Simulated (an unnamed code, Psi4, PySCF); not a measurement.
Molecule: hydrogen cyanide, CHN, charge 0, multiplicity 1. SMILES: C#N
Structure (B3LYP-D3(BJ)/def2-TZVP (unnamed code) minimum search):
```xyz
3

C      0.0000     0.0000    -0.4969
N      0.0000     0.0000     0.6493
H      0.0000     0.0000    -1.5636
```

B3LYP/6-31G* beside other levels, property by property. Set-up: 6-31G* and kin with 6d, 5d where marked; UHF or UKS for open shells; no dispersion term unless named; spin-orbit terms left out; each state is the SCF solution reached for its charge and spin; atomisation electronic, to ground-state atoms; non-relativistic; valence correlation only. CBS marks a two-point X^-3 extrapolation of the correlation energy; Hartree-Fock from the larger set (for Q and 5 zeta extrapolated as (X+1)exp(-9√X)). First-principles rows: single points at B3LYP-D3(BJ) geometries (unnamed code), with unscaled harmonic terms from B3LYP/6-31G* at its own minima, enthalpies of formation by atomisation with measured atoms. A high T1 diagnostic makes the coupled-cluster value less sure than usual.

Measured values: Active Thermochemical Tables 1.112 (ions: stationary electron), as tabulated in the package chemicals; Active Thermochemical Tables 1.112 (ions: stationary electron), as tabulated in the package chemicals; G2/97 table in ASE (Curtiss et al.); CCCBDB table in ASE; NIST CCCBDB, as tabulated in the package chemicals; they hold spin-orbit and core effects, anharmonicity. For C#N (CHN) (vertical ionisation energy to the doublet) the tabulated value and CCSD(T)/CBS(def2-TZVPPD,def2-QZVPPD) (unnamed code) part by 0.27 eV: the tabulated value is close to the adiabatic ionisation energy, which lies below the energy at fixed nuclei computed here, so a small distance from it doesn't show that a level is accurate. Coupled cluster (unnamed code) is a level with limits of its own, used here on species with T1 under 0.025 (0.045 for open shells) and stable references: (a) CCSD(T)/CBS(cc-pVTZ,cc-pVQZ); (b) CCSD(T)/CBS(cc-pVQZ,cc-pV5Z).

```json
[
 {"property": "vertical ionisation energy to the doublet (eV)", "B3LYP/6-31G* (unnamed code)": "13.62", "PBE/6-31G* (unnamed code)": "13.64", "M06-2X/6-31G* (5d) (PySCF)": "13.65", "wB97X-D/6-31G* (Psi4)": "13.93", "to compare with": "13.61 measured"},
 {"property": "atomisation energy (kcal/mol)", "B3LYP/6-31G* (unnamed code)": "308.3", "PBE/6-31G* (unnamed code)": "322.1", "M06-2X/6-31G* (5d) (PySCF)": "308.2", "wB97X-D/6-31G* (Psi4)": "305.2", "to compare with": "311.3 coupled cluster (b)"},
 {"property": "C-H bond dissociation enthalpy at 298 K, to [C]#N + H atom (kcal/mol)", "B3LYP/6-31G* (unnamed code)": "126.3", "PBE/6-31G* (unnamed code)": "121.4", "M06-2X/6-31G* (5d) (PySCF)": "128.1", "wB97X-D/6-31G* (Psi4)": "127.8", "to compare with": "126.1 measured"},
 {"property": "proton affinity at N (heteroatom site), enthalpy at 298 K, to C#[NH+] (kcal/mol)", "B3LYP/6-31G* (unnamed code)": "170.1", "PBE/6-31G* (unnamed code)": "169.4", "M06-2X/6-31G* (5d) (PySCF)": "168.3", "wB97X-D/6-31G* (Psi4)": "171.7", "to compare with": "170.0 coupled cluster (a)"},
 {"property": "size of the dipole moment (D)", "B3LYP/6-31G* (unnamed code)": "2.90", "PBE/6-31G* (unnamed code)": "2.80", "M06-2X/6-31G* (5d) (PySCF)": "2.93", "wB97X-D/6-31G* (Psi4)": "2.98", "to compare with": "2.98 measured"},
 {"property": "enthalpy of formation at 298 K (kcal/mol)", "B3LYP/6-31G* (unnamed code)": "36.1", "PBE/6-31G* (unnamed code)": "22.3", "M06-2X/6-31G* (5d) (PySCF)": "36.2", "wB97X-D/6-31G* (Psi4)": "39.2", "to compare with": "30.9 measured"}
]
```

As the rows show:
- vertical ionisation energy to the doublet: B3LYP/6-31G* lies 0.01 eV above the tabulated value, which is close to the adiabatic one, so the agreement is probably fortuitous.
- atomisation energy: B3LYP/6-31G* lies 3.0 kcal/mol below coupled cluster.
- C-H bond dissociation enthalpy at 298 K, to [C]#N + H atom: B3LYP/6-31G* lies 0.2 kcal/mol above the measured value.
- proton affinity at N (heteroatom site), enthalpy at 298 K, to C#[NH+]: B3LYP/6-31G* lies 0.1 kcal/mol above coupled cluster.
- size of the dipole moment: B3LYP/6-31G* lies 0.08 D below the measured value.
- enthalpy of formation at 298 K: B3LYP/6-31G* lies 5.2 kcal/mol above the measured value.

The properties are those with a value to compare with, at most eight drawn at random. No case is left out for the size of its miss. Left out are saddle points of the reference geometry, anions that the best level run finds unbound, excited spin states, species near biochemistry, cases with under five habitual levels, runs that failed or whose electronic state is in doubt, and table entries that another table contradicts.
